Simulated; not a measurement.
# CH₂Al (quartet): correlated methods under varied settings at scale of all distances = 0.864

What do other methods and options give for CH₂Al (quartet) at this geometry, and how long do they take?

The runs use an electronic-structure code, Gaussian basis; the settings change from run to run.

14 further runs of the same task are left out: 12 that didn't finish, 2 set aside as unsound or not needed.

## 1. The geometry

The geometry derives from a PBE0/def2-TZVP stationary point (not a proven minimum). All distances are scaled together.

4 atoms, charge 0, spin multiplicity 4.

Atoms are counted from 1 here; the program's logs count them from 0.

Bond lengths: Al1–C2 1.663 Å, Al1–H3 1.365 Å, Al1–H4 1.365 Å. Angles: C2–Al1–H3 117.7°, C2–Al1–H4 117.7°, H3–Al1–H4 124.6°.

## 2. CCSD(T) on UHF/6-31G

in.yaml

```yaml
crystal:
  periodic: [false, false, false]
  atoms:
    - {symbol: Al, position_ang: [0.000000, 0.000000, 0.455877]}
    - {symbol: C, position_ang: [0.000000, 0.000000, -1.207205]}
    - {symbol: H, position_ang: [0.000000, 1.208734, 1.090895]}
    - {symbol: H, position_ang: [0.000000, -1.208734, 1.090895]}
basis:
  gaussian: {orbitals: 6-31G}
magnetization: {spin_polarized: true, initial_magnetization: 3}
correlation: {method: ccsd_t, electrons: valence}
output: {forces: true}
```

Command:

```bash
$ dft run in.yaml --threads 1 --pin off --events-out ev --progress --plain --max-ram 2393MiB
```

Standard output, cut to the lines that bear on the results:

```text
Functional definition: HF
  name "HF"
  cite "Fock, Z. Phys. 61, 126 (1930) doi:10.1007/BF01340294"
  parent pbe
[...]
329 factors; integrals over basis functions are off by at most 1.1e-4 eV
[...]
mean field -7637.81514557 eV, -280.6845295027 hartree, gradient 1.9e-6 eV, S^2 3.755171; 0 other end points of the search recorded, 0 dependent functions left out
6 core orbitals not correlated: weight in the atoms' cores, before any rotation towards them, 1.000 or more for the frozen orbitals, at most 0.000 for the correlated occupied ones
reference -7637.81514557 eV, -280.6845295027 hartree; 6, 3 occupied and 14, 17 virtual orbitals, 329 factors
second order -1.62968846 eV of doubles, -0.00000000 eV of singles
cycle   1  -1.99256206 eV  change   -3.6e-1 eV  update   5.1e-2
[...]
cycle  11  -2.18391116 eV  change   -1.2e-6 eV  update   1.4e-6
perturbative correction -0.03343359 eV, -0.0012286616 hartree
[...]
Total energy: -7640.03249031 eV, -280.7660154190 hartree
Atom 0 at     0.000000     0.000000     0.455877 Å, force    -0.000000    -0.000000     3.866093 eV/Å
Atom 1 at     0.000000     0.000000    -1.207205 Å, force    -0.000000     0.000000    -8.974833 eV/Å
Atom 2 at     0.000000     1.208734     1.090895 Å, force     0.000000     4.614789     2.554370 eV/Å
Atom 3 at     0.000000    -1.208734     1.090895 Å, force    -0.000000    -4.614789     2.554370 eV/Å
Dipole moment:     0.000000     0.000000     0.096993 e Å
```

It took 3.2 s on 1 thread of Intel Xeon at 2.50GHz, shared host.

From the report: ⟨S²⟩ of the determinant 3.755 (pure quartet: 3.75); correlation -2.2173 eV; T1 0.017; largest double amplitude 0.03.

## 3. HF/def2-mTZVP

Changes to in.yaml since step 2:

```diff
@@ -8,5 +8,7 @@
 basis:
-  gaussian: {orbitals: 6-31G}
+  gaussian: {orbitals: def2-mTZVP, fitting: {mean_field: def2-universal-jkfit}}
 magnetization: {spin_polarized: true, initial_magnetization: 3}
-correlation: {method: ccsd_t, electrons: valence}
-output: {forces: true}
+hamiltonian: {xc: hf}
+accuracy: high
+scf: {lower_state_search: off}
+output: {forces: true, orbitals: {seedname: orbitals}}
```

The command is unchanged.

Standard output, cut to the lines that bear on the results:

```text
Functional definition: HF
  name "HF"
  cite "Fock, Z. Phys. 61, 126 (1930) doi:10.1007/BF01340294"
  parent pbe
[...]
239 factors; integrals over basis functions are off by at most 4.6e-1 eV
[...]
mean field -7639.71175594 eV, -280.7542286481 hartree, gradient 1.2e-8 eV, S^2 3.755077; 0 other end points of the search recorded, 0 dependent functions left out
[...]
reference -7639.71175594 eV, -280.7542286481 hartree; 12, 9 occupied and 35, 38 virtual orbitals, 239 factors
Total energy: -7639.71175594 eV, -280.7542286481 hartree
Atom 0 at     0.000000     0.000000     0.455877 Å, force     0.000000     0.000000     3.176213 eV/Å
Atom 1 at     0.000000     0.000000    -1.207205 Å, force     0.000000    -0.000000    -8.054002 eV/Å
Atom 2 at     0.000000     1.208734     1.090895 Å, force    -0.000000     4.294270     2.438894 eV/Å
Atom 3 at     0.000000    -1.208734     1.090895 Å, force    -0.000000    -4.294270     2.438894 eV/Å
Dipole moment:     0.000000     0.000000     0.067926 e Å
Checks for a lower state left out: stability, starts, cluster_reference, orbital_swaps, neighbouring_geometries, increment
```

It took 1.1 s on 1 thread of Intel Xeon at 2.50GHz, shared host.

From the report: ⟨S²⟩ of the determinant 3.755 (pure quartet: 3.75).

## 4. MRCISD+Q(5,6)/6-31G

in.yaml

```yaml
crystal:
  periodic: [false, false, false]
  atoms:
    - {symbol: Al, position_ang: [0.000000, 0.000000, 0.455877]}
    - {symbol: C, position_ang: [0.000000, 0.000000, -1.207205]}
    - {symbol: H, position_ang: [0.000000, 1.208734, 1.090895]}
    - {symbol: H, position_ang: [0.000000, -1.208734, 1.090895]}
basis:
  gaussian: {orbitals: 6-31G}
magnetization: {spin_polarized: false, initial_magnetization: 3}
correlation: {method: fic_mrcisd_q, electrons: valence, active_space: {window: {electrons: 5, orbitals: 6}}}
```

The command is unchanged.

Standard output, cut to the lines that bear on the results:

```text
Functional definition: HF
  name "HF"
  cite "Fock, Z. Phys. 61, 126 (1930) doi:10.1007/BF01340294"
  parent pbe
[...]
329 factors; integrals over basis functions are off by at most 1.1e-4 eV
[...]
mean field -7637.76814390 eV, -280.6828022230 hartree, gradient 6.0e-6 eV, S^2 3.750000; 0 other end points of the search recorded, 0 dependent functions left out
reference -7637.76814390 eV, -280.6828022230 hartree; 12, 9 occupied and 14, 17 virtual orbitals, 329 factors
state -7638.18480619 eV, -280.6981142797 hartree
contracted CI cycle   1: correlation 0.00000000 eV, 0.0000000000 hartree, residual 9.31e0 eV
contracted CI cycle   2: correlation -1.69015518 eV, -0.0621120571 hartree, residual 1.50e0 eV
contracted CI cycle   3: correlation -1.75393866 eV, -0.0644560570 hartree, residual 5.87e-1 eV
contracted CI cycle   4: correlation -1.76271268 eV, -0.0647784962 hartree, residual 2.08e-1 eV
contracted CI cycle   5: correlation -1.76400694 eV, -0.0648260593 hartree, residual 8.14e-2 eV
contracted CI cycle   6: correlation -1.76419911 eV, -0.0648331216 hartree, residual 2.88e-2 eV
contracted CI cycle   7: correlation -1.76422161 eV, -0.0648339485 hartree, residual 9.83e-3 eV
contracted CI cycle   8: correlation -1.76422398 eV, -0.0648340355 hartree, residual 3.81e-3 eV
contracted CI cycle   9: correlation -1.76422429 eV, -0.0648340468 hartree, residual 1.32e-3 eV
state -7638.18480619 eV, -280.6981142797 hartree; corrected -7640.02931676 eV, -280.7658987931 hartree
Total energy: -7640.02931676 eV, -280.7658987931 hartree
```

Wall time 5.5 s (1 thread of Intel Xeon at 2.50GHz, shared host).

From the report: 55 determinants; active occupations 1.98, 1.00, 1.00, 1.00, 0.02, 0.00.

## 5. CASSCF(7,5)/def2-mTZVP

Changes to in.yaml since step 4:

```diff
@@ -8,4 +8,4 @@
 basis:
-  gaussian: {orbitals: 6-31G}
+  gaussian: {orbitals: def2-mTZVP}
 magnetization: {spin_polarized: false, initial_magnetization: 3}
-correlation: {method: fic_mrcisd_q, electrons: valence, active_space: {window: {electrons: 5, orbitals: 6}}}
+correlation: {active_space: {window: {electrons: 7, orbitals: 5}}}
```

The command is unchanged.

Standard output:

```text
Functional definition: HF
  name "HF"
  cite "Fock, Z. Phys. 61, 126 (1930) doi:10.1007/BF01340294"
  parent pbe
  exchange = exact_x
  correlation = 0
439 factors; integrals over basis functions are off by at most 9.4e-4 eV
mean field evaluation 1: about -7637.7949 eV, gradient 1.2e1 eV
mean field evaluation 2: about -7637.8753 eV, gradient 1.2e1 eV
mean field evaluation 4: about -7639.6126 eV, gradient 1.8e0 eV
mean field evaluation 8: about -7639.6608 eV, gradient 3.9e-1 eV
mean field -7639.66433884 eV, -280.7524861017 hartree, gradient 5.9e-6 eV, S^2 3.750000; 0 other end points of the search recorded, 0 dependent functions left out
reference -7639.66433884 eV, -280.7524861017 hartree; 12, 9 occupied and 35, 38 virtual orbitals, 439 factors
state -7639.66453492 eV, -280.7524933079 hartree
Total energy: -7639.66453492 eV, -280.7524933079 hartree
```

Run time: 4.1 s. Hardware: 1 thread of Intel Xeon at 2.50GHz, shared host.

From the report: 10 determinants; active occupations 2.00, 2.00, 1.00, 1.00, 1.00.

## 6. NEVPT2(9,8)/STO-3G

Changes to in.yaml since step 5:

```diff
@@ -8,4 +8,6 @@
 basis:
-  gaussian: {orbitals: def2-mTZVP}
+  gaussian: {orbitals: STO-3G, fitting: {mean_field: def2-universal-jkfit}}
 magnetization: {spin_polarized: false, initial_magnetization: 3}
-correlation: {active_space: {window: {electrons: 7, orbitals: 5}}}
+correlation: {method: sc_nevpt2, electrons: outside_noble_gas, active_space: {window: {electrons: 9, orbitals: 8}, states: [{multiplicity: 4, weights: [0.5, 1, 1, 0.5]}, {multiplicity: 6, weights: [1]}], root: 0}}
+accuracy: high
+output: {forces: true}
```

Same command.

Standard output, cut to the lines that bear on the results:

```text
Functional definition: HF
  name "HF"
  cite "Fock, Z. Phys. 61, 126 (1930) doi:10.1007/BF01340294"
  parent pbe
[...]
239 factors; integrals over basis functions are off by at most 7.0e-3 eV
[...]
mean field -7548.37861912 eV, -277.3977977777 hartree, gradient 2.5e-8 eV, S^2 3.750000; 0 other end points of the search recorded, 0 dependent functions left out
reference -7548.37861912 eV, -277.3977977777 hartree; 12, 9 occupied and 4, 7 virtual orbitals, 239 factors
state -7548.63959255 eV, -277.4073883746 hartree
state -7541.26372672 eV, -277.1363303046 hartree
state -7540.70166079 eV, -277.1156747629 hartree
state -7540.53696415 eV, -277.1096222729 hartree
state -7548.63959255 eV, -277.4073883746 hartree; corrected -7549.35127828 eV, -277.4335423426 hartree
state -7541.26372672 eV, -277.1363303046 hartree; corrected -7542.00629206 eV, -277.1636190778 hartree
state -7540.70166079 eV, -277.1156747629 hartree; corrected -7541.47305586 eV, -277.1440230088 hartree
state -7540.53696415 eV, -277.1096222729 hartree; corrected -7541.34468108 eV, -277.1393053225 hartree
state -7538.57494725 eV, -277.0375194819 hartree
state -7538.57494725 eV, -277.0375194819 hartree; corrected -7539.11802284 eV, -277.0574771417 hartree
[...]
Total energy: -7549.35127828 eV, -277.4335423426 hartree
Atom 0 at     0.000000     0.000000     0.455877 Å, force     0.000000     0.000000     3.366009 eV/Å
Atom 1 at     0.000000     0.000000    -1.207205 Å, force    -0.000000     0.000000    -7.288166 eV/Å
Atom 2 at     0.000000     1.208734     1.090895 Å, force     0.000000     3.330493     1.961078 eV/Å
Atom 3 at     0.000000    -1.208734     1.090895 Å, force    -0.000000    -3.330493     1.961078 eV/Å
Dipole moment:    -0.000000    -0.000000     0.024321 e Å
```

Run time: 11 s. Hardware: 1 thread of Intel Xeon at 2.50GHz, shared host.

From the report: 400 determinants; active occupations (of the averaged states) 1.98, 1.75, 1.48, 1.38, 0.99, 0.89, 0.50, 0.03.

## 7. BCCD/6-31G

in.yaml

```yaml
crystal:
  periodic: [false, false, false]
  atoms:
    - {symbol: Al, position_ang: [0.000000, 0.000000, 0.455877]}
    - {symbol: C, position_ang: [0.000000, 0.000000, -1.207205]}
    - {symbol: H, position_ang: [0.000000, 1.208734, 1.090895]}
    - {symbol: H, position_ang: [0.000000, -1.208734, 1.090895]}
basis:
  gaussian: {orbitals: 6-31G}
magnetization: {spin_polarized: false, initial_magnetization: 3}
hamiltonian: {xc: {name: PBE0}}
correlation: {method: bccd, electrons: valence}
```

Launched as before.

Standard output, cut to the lines that bear on the results:

```text
Functional definition: PBE0
  name "PBE0"
  cite "Adamo & Barone, J. Chem. Phys. 110, 6158 (1999) doi:10.1063/1.478522"
  cite "Perdew, Burke & Ernzerhof, Phys. Rev. Lett. 77, 3865 (1996) doi:10.1103/PhysRevLett.77.3865"
  parent pbe
[...]
329 factors; integrals over basis functions are off by at most 1.1e-4 eV
[...]
mean field -7652.82750135 eV, -281.2362234017 hartree, gradient 3.6e-6 eV, S^2 3.750000; 0 other end points of the search recorded, 0 dependent functions left out
6 core orbitals not correlated: weight in the atoms' cores, before any rotation towards them, 1.000 or more for the frozen orbitals, at most 0.000 for the correlated occupied ones
reference -7637.49704801 eV, -280.6728396328 hartree; 6, 3 occupied and 14, 17 virtual orbitals, 329 factors
second order -1.79169355 eV of doubles, -0.16864435 eV of singles
cycle   1  -2.30396828 eV  change   -3.4e-1 eV  update   4.7e-2
[...]
cycle   9  -2.45283606 eV  change   -2.1e-6 eV  update   8.8e-6
Total energy: -7639.94988406 eV, -280.7629796953 hartree
```

It took 2.8 s on 1 thread of Intel Xeon at 2.50GHz, shared host.

From the report: correlation -2.4528 eV; largest double amplitude 0.03.

## 8. NEVPT4(SD)(5,6)/6-31G

Changes to in.yaml since step 7:

```diff
@@ -10,3 +10,3 @@
 magnetization: {spin_polarized: false, initial_magnetization: 3}
-hamiltonian: {xc: {name: PBE0}}
-correlation: {method: bccd, electrons: valence}
+correlation: {method: fic_nevpt4_sd, electrons: all, active_space: {window: {electrons: 5, orbitals: 6}}}
+accuracy: high
```

Launched as before.

Standard output:

```text
Functional definition: HF
  name "HF"
  cite "Fock, Z. Phys. 61, 126 (1930) doi:10.1007/BF01340294"
  parent pbe
  exchange = exact_x
  correlation = 0
617 factors; integrals over basis functions are off by at most 3.7e-9 eV
mean field evaluation 1: about -7636.1874 eV, gradient 9.7e0 eV
mean field evaluation 2: about -7636.1949 eV, gradient 9.7e0 eV
mean field evaluation 4: about -7637.7338 eV, gradient 1.4e0 eV
mean field evaluation 8: about -7637.7685 eV, gradient 6.4e-4 eV
mean field -7637.76853379 eV, -280.6828165515 hartree, gradient 5.1e-8 eV, S^2 3.750000; 0 other end points of the search recorded, 0 dependent functions left out
reference -7637.76853379 eV, -280.6828165515 hartree; 12, 9 occupied and 14, 17 virtual orbitals, 617 factors
state -7638.18520425 eV, -280.6981289082 hartree
state -7638.18520425 eV, -280.6981289082 hartree; corrected -7640.06111381 eV, -280.7670673130 hartree
Total energy: -7640.06111381 eV, -280.7670673130 hartree
```

Wall time 8 s (1 thread of Intel Xeon at 2.50GHz, shared host).

From the report: 55 determinants; active occupations 1.98, 1.00, 1.00, 1.00, 0.02, 0.00.

## 9. BCCD(T)/6-31G*

Changes to in.yaml since step 8:

```diff
@@ -8,5 +8,6 @@
 basis:
-  gaussian: {orbitals: 6-31G}
+  gaussian: {orbitals: "6-31G*"}
 magnetization: {spin_polarized: false, initial_magnetization: 3}
-correlation: {method: fic_nevpt4_sd, electrons: all, active_space: {window: {electrons: 5, orbitals: 6}}}
-accuracy: high
+hamiltonian: {xc: {name: r2SCAN}, pseudopotentials: {relativity: none}}
+correlation: {method: bccd_t, electrons: all}
+output: {forces: true}
```

Same command.

Standard output, cut to the lines that bear on the results:

```text
Functional definition: r2SCAN
  name "r2SCAN"
  cite "Furness, Kaplan, Ning, Perdew & Sun, J. Phys. Chem. Lett. 11, 8208 (2020) doi:10.1021/acs.jpclett.0c02405"
  cite "Furness, Kaplan, Ning, Perdew & Sun, J. Phys. Chem. Lett. 11, 9248 (2020) doi:10.1021/acs.jpclett.0c03077"
  parent r2scan
[...]
371 factors; integrals over basis functions are off by at most 7.0e-4 eV
[...]
mean field -7657.00086358 eV, -281.3895916349 hartree, gradient 8.7e-6 eV, S^2 3.750000; 0 other end points of the search recorded, 0 dependent functions left out
reference -7638.63453688 eV, -280.7146415778 hartree; 12, 9 occupied and 26, 29 virtual orbitals, 371 factors
second order -3.48498983 eV of doubles, -0.22367913 eV of singles
cycle   1  -4.15145408 eV  change   -4.4e-1 eV  update   4.8e-2
[...]
cycle  11  -4.31734493 eV  change   -4.7e-7 eV  update   2.1e-6
perturbative correction -0.08492748 eV, -0.0031210274 hartree
[...]
Total energy: -7643.03680929 eV, -280.8764221048 hartree
Atom 0 at     0.000000     0.000000     0.455877 Å, force    -0.000000    -0.000000     3.042440 eV/Å
Atom 1 at     0.000000     0.000000    -1.207205 Å, force     0.000000     0.000000    -7.917693 eV/Å
Atom 2 at     0.000000     1.208734     1.090895 Å, force    -0.000000     4.476650     2.437626 eV/Å
Atom 3 at     0.000000    -1.208734     1.090895 Å, force    -0.000000    -4.476650     2.437626 eV/Å
Dipole moment:    -0.000000    -0.000000     0.082784 e Å
```

Wall time 27 s (1 thread of Intel Xeon at 2.50GHz, shared host).

From the report: correlation -4.4023 eV; largest double amplitude 0.02.

## 10. CCSDT(Q) on ROHF/6-31G

Changes to in.yaml since step 9:

```diff
@@ -8,6 +8,5 @@
 basis:
-  gaussian: {orbitals: "6-31G*"}
+  gaussian: {orbitals: 6-31G}
 magnetization: {spin_polarized: false, initial_magnetization: 3}
-hamiltonian: {xc: {name: r2SCAN}, pseudopotentials: {relativity: none}}
-correlation: {method: bccd_t, electrons: all}
-output: {forces: true}
+correlation: {method: ccsdt_q, electrons: outside_noble_gas}
+accuracy: high
```

The command is unchanged.

Standard output, cut to the lines that bear on the results:

```text
Functional definition: HF
  name "HF"
  cite "Fock, Z. Phys. 61, 126 (1930) doi:10.1007/BF01340294"
  parent pbe
[...]
617 factors; integrals over basis functions are off by at most 3.7e-9 eV
[...]
mean field -7637.76853379 eV, -280.6828165515 hartree, gradient 5.1e-8 eV, S^2 3.750000; 0 other end points of the search recorded, 0 dependent functions left out
6 core orbitals not correlated: weight in the atoms' cores, before any rotation towards them, 1.000 or more for the frozen orbitals, at most 0.000 for the correlated occupied ones
reference -7637.76853379 eV, -280.6828165515 hartree; 6, 3 occupied and 14, 17 virtual orbitals, 617 factors
second order -1.62865258 eV of doubles, -0.02835072 eV of singles
cycle   1  -2.03291240 eV  change   -3.8e-1 eV  update   5.4e-2
[...]
cycle  24  -2.27651550 eV  change   1.5e-10 eV  update  3.5e-10
perturbative correction -0.00140037 eV, -0.0000514628 hartree
Total energy: -7640.04644967 eV, -280.7665284159 hartree
```

It took 15 s on 1 thread of Intel Xeon at 2.50GHz, shared host.

From the report: correlation -2.2779 eV; T1 0.021; largest double amplitude 0.03.

## 11. The runs in one table

Where basis and cores are those of an earlier FCI/6-31G run (-7640.0466 eV), and the state is the same kind, the miss against it is given.

```
                                         level         correlated  functions  energy (eV)  from FCI (meV)   time
                          CCSD(T) on UHF/6-31G            valence         26   -7640.0325            14.1  3.2 s
                                 HF/def2-mTZVP                            47   -7639.7118                  1.1 s
                           MRCISD+Q(5,6)/6-31G            valence         26   -7640.0293                  5.5 s
                        CASSCF(7,5)/def2-mTZVP                            47   -7639.6645                  4.1 s
NEVPT2(9,8)/STO-3G (lowest root of an average)  outside noble gas         16   -7549.3513                   11 s
                 BCCD/6-31G (on PBE0 orbitals)            valence         26   -7639.9499            96.7  2.8 s
                         NEVPT4(SD)(5,6)/6-31G                all         26   -7640.0611                    8 s
           BCCD(T)/6-31G* (on r2SCAN orbitals)                all         38   -7643.0368                   27 s
                        CCSDT(Q) on ROHF/6-31G  outside noble gas         26   -7640.0464             0.2   15 s
```

## 12. What came out

```
quantity                                      value
    runs                                          9
quickest                       HF/def2-mTZVP, 1.1 s
 slowest  BCCD(T)/6-31G* (on r2SCAN orbitals), 27 s
```

In words: Total energies in different bases, with other cores or another treatment of relativity can't be set against each other. BCCD(T)/6-31G* (on r2SCAN orbitals) took 24 times as long as HF/def2-mTZVP; the jobs differ in more than the method. Among the correlated runs with a miss given, it spans +0 to +97 meV. Cores frozen from Kohn-Sham orbitals shift the total energy.
